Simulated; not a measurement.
# C₃H₇ClO: single points with varied inputs, part 2 of 2

Gaussian basis; the settings change from run to run. The steps go on from the part before.

### Step 9. r2SCANh/def2-mTZVPP

This run has multiplicity 3, density fitting with def2-universal-jkfit, D4 dispersion.

Input file in.yaml:

```yaml
crystal:
  periodic: [false, false, false]
  atoms:
    - {symbol: C, position_ang: [-0.878225, 0.659102, -0.650610]}
    - {symbol: C, position_ang: [0.371251, -0.027964, -0.144685]}
    - {symbol: C, position_ang: [0.257080, -0.521919, 1.275290]}
    - {symbol: O, position_ang: [0.736953, -1.101657, -0.932180]}
    - {symbol: Cl, position_ang: [1.718655, 1.234487, -0.187802]}
    - {symbol: H, position_ang: [-1.137536, 1.510402, -0.021939]}
    - {symbol: H, position_ang: [-0.732670, 1.020960, -1.670603]}
    - {symbol: H, position_ang: [-1.703253, -0.057794, -0.642462]}
    - {symbol: H, position_ang: [0.030595, 0.301545, 1.950910]}
    - {symbol: H, position_ang: [1.191433, -0.990855, 1.581495]}
    - {symbol: H, position_ang: [-0.544074, -1.263041, 1.328438]}
    - {symbol: H, position_ang: [0.766592, -0.818369, -1.851753]}
basis:
  gaussian: {orbitals: def2-mTZVPP, fitting: {mean_field: def2-universal-jkfit}}
magnetization: {spin_polarized: true, initial_magnetization: 2}
hamiltonian: {xc: {name: r2SCANh}, dispersion: d4}
output: {forces: true}
```

Run with:

```sh
> dft run in.yaml --threads 4 --pin off --events-out ev --progress --plain --max-ram 10444MiB
```

Output, shortened:

```text
Functional definition: r2SCANh
  name "r2SCANh"
  cite "Bursch, Neugebauer, Ehlert & Grimme, J. Chem. Phys. 156, 134105 (2022) doi:10.1063/5.0086040"
  cite "Furness, Kaplan, Ning, Perdew & Sun, J. Phys. Chem. Lett. 11, 8208 (2020) doi:10.1021/acs.jpclett.0c02405"
  cite "Furness, Kaplan, Ning, Perdew & Sun, J. Phys. Chem. Lett. 11, 9248 (2020) doi:10.1021/acs.jpclett.0c03077"
  parent r2scan
[...]
556 factors; integrals over basis functions are off by at most 8.8e-1 eV
[...]
mean field -17786.80578879 eV, -653.6530564082 hartree, gradient 3.1e-6 eV, S^2 2.006966; 6 other end points of the search recorded, 0 dependent functions left out
[...]
reference -17786.80579795 eV, -653.6530567447 hartree; 26, 24 occupied and 117, 119 virtual orbitals, 556 factors
Total energy: -17786.86992807 eV, -653.6554134830 hartree
[...]
Atom 2 at     0.257080    -0.521919     1.275290 Å, force    -0.162275     0.117088    -0.286790 eV/Å
Atom 3 at     0.736953    -1.101657    -0.932180 Å, force     0.086645    -0.660381    -0.684911 eV/Å
Atom 4 at     1.718655     1.234487    -0.187802 Å, force     5.581923     5.046181    -0.475482 eV/Å
Atom 5 at    -1.137536     1.510402    -0.021939 Å, force     0.099371     0.010283     0.053577 eV/Å
Atom 6 at    -0.732670     1.020960    -1.670603 Å, force    -0.033912     0.080154    -0.141899 eV/Å
Atom 7 at    -1.703253    -0.057794    -0.642462 Å, force    -0.190437     0.046977    -0.127768 eV/Å
Atom 8 at     0.030595     0.301545     1.950910 Å, force    -0.029695     0.032721     0.099191 eV/Å
Atom 9 at     1.191433    -0.990855     1.581495 Å, force     0.083491    -0.022230     0.044297 eV/Å
Atom 10 at    -0.544074    -1.263041     1.328438 Å, force    -0.073978    -0.119080     0.200572 eV/Å
Atom 11 at     0.766592    -0.818369    -1.851753 Å, force     0.275863     0.111890    -0.216909 eV/Å
Dipole moment:    -0.326677    -0.028403    -0.137146 e Å
```

Run time: 30 s. Hardware: 4 threads of Arm Neoverse V2, shared host.

Largest force 7.540 eV/Å, dipole 1.71 D, ⟨S²⟩ 2.007.

### Step 10. wB97/def2-TZVPP

This run has coordinates scaled by 0.92, the search for lower states set to off.

Input file in.yaml:

```yaml
crystal:
  periodic: [false, false, false]
  atoms:
    - {symbol: C, position_ang: [-0.807967, 0.606374, -0.598561]}
    - {symbol: C, position_ang: [0.341551, -0.025727, -0.133111]}
    - {symbol: C, position_ang: [0.236513, -0.480166, 1.173266]}
    - {symbol: O, position_ang: [0.677997, -1.013525, -0.857605]}
    - {symbol: Cl, position_ang: [1.581162, 1.135728, -0.172777]}
    - {symbol: H, position_ang: [-1.046533, 1.389570, -0.020184]}
    - {symbol: H, position_ang: [-0.674057, 0.939283, -1.536955]}
    - {symbol: H, position_ang: [-1.566993, -0.053171, -0.591065]}
    - {symbol: H, position_ang: [0.028148, 0.277421, 1.794837]}
    - {symbol: H, position_ang: [1.096118, -0.911586, 1.454975]}
    - {symbol: H, position_ang: [-0.500549, -1.161997, 1.222163]}
    - {symbol: H, position_ang: [0.705265, -0.752899, -1.703613]}
basis:
  gaussian: {orbitals: def2-TZVPP}
hamiltonian: {xc: {name: wB97}}
scf: {lower_state_search: off}
```

Launched as before.

Output, shortened:

```text
Functional definition: wB97
  name "wB97"
  cite "Chai & Head-Gordon, J. Chem. Phys. 128, 084106 (2008) doi:10.1063/1.2834918"
  cite "Becke, J. Chem. Phys. 107, 8554 (1997) doi:10.1063/1.475007"
[...]
  # The coefficients of nought are those of the uniform gas.
[...]
      + integral(e_c_pw_opposite_spin*poly(b97_u_opposite, 1, cos1, cos2, cos3, cos4))
[...]
1398 factors; their error is unknown
411 factors; integrals over basis functions are off by at most 1.6e-5 eV
[...]
mean field -17794.52542640 eV, -653.9367478576 hartree, gradient 7.4e-6 eV, S^2 0.000000; 0 other end points of the search recorded, 0 dependent functions left out
reference -17794.52541687 eV, -653.9367475074 hartree; 25, 25 occupied and 239, 239 virtual orbitals, 1398 factors
Total energy: -17794.52541687 eV, -653.9367475074 hartree
Checks for a lower state left out: stability, starts, cluster_reference, orbital_swaps, neighbouring_geometries, increment
```

It took 3.2 s on 4 threads of Arm Neoverse V2, shared host.

### Step 11. All runs side by side

```
                level  charge  multiplicity              geometry  functions  energy (eV)   time
PBE-QIDH/ANO-RCC-VTZP       0             1               relaxed        252   -17826.363   12 s
 revPBE0/x2c-TZVPPall       0             1  shaken, point charge        264   -17834.796  4.4 s
      r2SCAN0/cc-pVTZ       0             1               relaxed        252   -17793.513  4.9 s
 PBE0-DH/x2c-TZVPPall       0             1                scaled        264   -17824.966   15 s
     RPBE/aug-cc-pVDZ       0             1                shaken        182   -17795.712  1.5 s
        B3LYP5/STO-3G       0             1               relaxed         36   -17586.256  0.2 s
    CAM-B3LYP/cc-pVDZ       0             1                scaled        109   -17826.505  1.6 s
  r2SCANh/def2-mTZVPP       0             3               relaxed        143   -17786.870   30 s
      wB97/def2-TZVPP       0             1                scaled        264   -17794.525  3.2 s
```

### Step 12. Summary of results

This closing draws on all 2 parts.

```
                                         quantity                      value
                                             runs                          9
                                         quickest       B3LYP5/STO-3G, 0.2 s
                                          slowest  r2SCANh/def2-mTZVPP, 30 s
spread of total energies, same state and geometry                   240.1 eV
```

In words: Run time spans a factor of 150, from B3LYP5/STO-3G to r2SCANh/def2-mTZVPP. The jobs differ in tasks and options as well as level. Total energies at one charge and spin differ by 240 eV between levels, so only differences within one level mean anything. Some of these runs are scalar-relativistic and others not, which shifts the totals of all-electron atoms past neon by several eV an atom and more; core potentials, where a basis has them, take the core out of the total altogether. At the PBE0-D4/def2-TZVP geometry and in the same state, the sound runs without point charges leave forces up to 0.32 eV/Å (r2SCAN0/cc-pVTZ), against 4.8 eV/Å where the atoms were moved.
